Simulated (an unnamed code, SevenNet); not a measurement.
For zinc-blende CuI, the machine-learned potential SevenNet-l3i5 (trained on PBE and PBE+U data) gives:

| Item | Result |
|---|---|
| equilibrium lattice constant a | 6.055 Å |
| zone-centre TO phonon frequency | 126 cm⁻¹ |
| elastic constant C11 | 52.8 GPa |
| elastic constant C44 | 20.4 GPa |
| polycrystal shear modulus | 14.0 GPa |

Question: What does r²SCAN (unnamed code, PAW) give for the same quantities?

Answer: 
- lattice constant a: 6.023 Å (decreases by 0.5 %)
- zone-centre TO phonon frequency: 130 cm⁻¹ (grows by 3.2 %)
- elastic constant C11: 55.9 GPa (increases by 5.9 %)
- elastic constant C44: 22.8 GPa (grows by 12 %)
- Voigt–Reuss–Hill shear modulus: 15.8 GPa (grows by 13 %)

For comparison: lattice constant a 6.053 ± 0.003 Å (measured, temperature not stated, not corrected to a static lattice, sources range from 6.044 to 6.054; as tabulated in arXiv:2305.18931); zone-centre TO phonon frequency 132 cm⁻¹ (measured, 9 K, no zero-point or thermal correction, Raman; as tabulated in arXiv:2305.18931).

Changes are worked out from the printed values.

Unless a cell is named, each level is at its own relaxed cell (SevenNet-l3i5 27.76, r²SCAN 27.31 Å³/atom).

The unnamed code's density-functional and Hartree–Fock values are scalar-relativistic unless marked +SOC, with PAW data made under PBE.
